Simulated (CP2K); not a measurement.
**B3LYP/6-31G(d) (spherical functions) run of SO2F2 (SMILES O=S(=O)(F)F)**

Wanted: the energy of SO2F2. 

The calculation is run with CP2K 2026.2.

1 further run of the same task is left out (set aside as unsound or not needed).

## (1) The structure to begin with

SO2F2: 5 atoms, total charge 0, spin state singlet. SMILES: `O=S(=O)(F)F`. Geometry: relaxed at PBE0-D4/def2-TZVP.

Bond lengths: O1–S2 1.404 Å, S2–O3 1.404 Å, S2–F4 1.539 Å, S2–F5 1.539 Å. Angles: O1–S2–O3 124.9°, O1–S2–F4 108.1°, O1–S2–F5 108.1°, O3–S2–F4 108.1°, O3–S2–F5 108.1°, F4–S2–F5 95.6°.

## (2) The energy at B3LYP/6-31G(d) (spherical functions)

The input, molecule.xyz:

```xyz
5

O     -0.388200    -0.151100     1.421700
S      0.070900    -0.096900     0.095900
O      1.129600    -0.862200    -0.418700
F     -1.140900    -0.267600    -0.837400
F      0.328600     1.377800    -0.261400
```

The input, run.inp:

```
&GLOBAL
  PROJECT_NAME run
  RUN_TYPE ENERGY
  PRINT_LEVEL MEDIUM
&END

&FORCE_EVAL
  METHOD QUICKSTEP
  &DFT
    BASIS_SET_FILE_NAME ./6_31gs.basis
    POTENTIAL_FILE_NAME POTENTIAL
    ! Quickstep
    &QS
      METHOD GAPW
      EPS_DEFAULT 1.0E-10
    &END
    ! real-space grids
    &MGRID
      CUTOFF 280
      REL_CUTOFF 50
      NGRIDS 4
    &END
    &POISSON
      PERIODIC NONE
      POISSON_SOLVER WAVELET
    &END
    ! SCF settings
    &SCF
      SCF_GUESS ATOMIC
      EPS_SCF 1.0E-07
      MAX_SCF 80
      ADDED_MOS 5
      &DIAGONALIZATION
        ALGORITHM STANDARD
      &END
      &MIXING
        METHOD DIRECT_P_MIXING
        ALPHA 0.4
      &END
    &END
    ! exchange and correlation
    &XC
      &XC_FUNCTIONAL
        &HYB_GGA_XC_B3LYP
        &END
      &END
      ! exact exchange
      &HF
        FRACTION 0.2
        &SCREENING
          EPS_SCHWARZ 1.0E-10
        &END
        &MEMORY
          MAX_MEMORY 1050
        &END
      &END
    &END
    &PRINT
      &MOMENTS
        PERIODIC F
        REFERENCE COM
        MAX_MOMENT 1
      &END
      &MO ON
        ENERGIES T
        OCCUPATION_NUMBERS T
        NDIGITS 6
        &EACH
          QS_SCF 0
        &END
        ADD_LAST NUMERIC
      &END
      &LOWDIN ON
      &END
      &HIRSHFELD OFF
      &END
    &END
  &END
  ! atoms, cell and kinds
  &SUBSYS
    ! vacuum box
    &CELL
      ABC 12.3 12.3 12.3
      PERIODIC NONE
    &END
    &TOPOLOGY
      COORD_FILE_NAME molecule.xyz
      COORD_FILE_FORMAT XYZ
      &CENTER_COORDINATES
      &END
    &END
    &KIND O
      BASIS_SET 6-31Gs
      POTENTIAL ALL
      LEBEDEV_GRID 194
      RADIAL_GRID 100
    &END
    &KIND S
      BASIS_SET 6-31Gs
      POTENTIAL ALL
      LEBEDEV_GRID 194
      RADIAL_GRID 100
    &END
    &KIND F
      BASIS_SET 6-31Gs
      POTENTIAL ALL
      LEBEDEV_GRID 194
      RADIAL_GRID 100
    &END
  &END
&END
```

The run is started by

```sh
$ OMP_NUM_THREADS=1 cp2k.psmp run.inp > run.out
```

What values should one expect? Wanted: total energy; dipole moment; HOMO energy; LUMO energy; HOMO–LUMO gap.

**Answer.** As computed:

Level: B3LYP/6-31G* (spherical functions).

| quantity | value |
| --- | --- |
| total energy | -748.22816 Eh |
| dipole moment | 1.19 D |
| HOMO energy | -9.96 eV |
| LUMO energy | 0.14 eV |
| HOMO–LUMO gap | 10.10 eV |

Experiment gives 1.12 D for the dipole moment (NIST CCCBDB), so the computed value is 0.07 D (6 %) too high.

**Sources of the measured values.**

NIST CCCBDB quotes, for the gas: dipole moment 1.12 D.

Cost: the CP2K run behind this (5 atoms in its input) took 34 s (wall time) on one thread of Arm Neoverse V1. The host was shared with other jobs.
